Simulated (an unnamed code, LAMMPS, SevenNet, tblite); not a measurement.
# Wurtzite ZnO: properties by level of theory

Reference values: lattice constant a 3.248 Å (measured, 4 K, not corrected to a static lattice; as tabulated in arXiv:1206.3780); lattice parameter c 5.204 Å (measured, 4 K, not corrected to a static lattice; as tabulated in arXiv:1206.3780).

```tsv
level (code)	lattice constant a (Å)	lattice parameter c (Å)
ionic model binks1994 (shell model, LAMMPS)	3.271	5.138
GFN1-xTB (tblite)	3.556	5.665
SevenNet-0 (SevenNet)	3.289	5.300
PBE-D3(BJ) (unnamed code)	3.254	5.256
r²SCAN (unnamed code)	3.235	5.211
HSE06 (unnamed code)	3.250	5.222
```

Differences from the reference values (errors of the level alone only where the reference is corrected to a static lattice):

```json
[
 {"level": "ionic model binks1994", "lattice constant a (%)": "+0.71", "lattice parameter c (%)": "-1.27"},
 {"level": "GFN1-xTB", "lattice constant a (%)": "+9.48", "lattice parameter c (%)": "+8.86"},
 {"level": "SevenNet-0", "lattice constant a (%)": "+1.26", "lattice parameter c (%)": "+1.84"},
 {"level": "PBE-D3(BJ)", "lattice constant a (%)": "+0.18", "lattice parameter c (%)": "+1.00"},
 {"level": "r²SCAN", "lattice constant a (%)": "-0.40", "lattice parameter c (%)": "+0.13"},
 {"level": "HSE06", "lattice constant a (%)": "+0.06", "lattice parameter c (%)": "+0.35"}
]
```

Nearest: lattice constant a, not ranked (one source); lattice parameter c, not ranked (one source). Empirical potentials aren't ranked on values they can be fitted to.

Empirical potentials (ionic model binks1994) are fitted to chosen data, which need not cover the solid at hand: agreement can be built in, and what lay outside the fit can be far off. Machine-learned potentials (SevenNet-0) are trained on DFT data, which may include these solids.

Caveats: the cell moved over 20 % in volume from its start (GFN1-xTB); the method was fitted mainly to molecules (GFN1-xTB); the run uses a supercell at the zone centre in place of a k mesh (GFN1-xTB); this level closes the gap of the solid (GFN1-xTB). The unnamed code's density-functional and Hartree–Fock values are scalar-relativistic unless marked +SOC, with PAW data made under PBE.

Differences are worked out from the printed values.

Computed values are for the static lattice.

The unnamed code is an electronic-structure program.
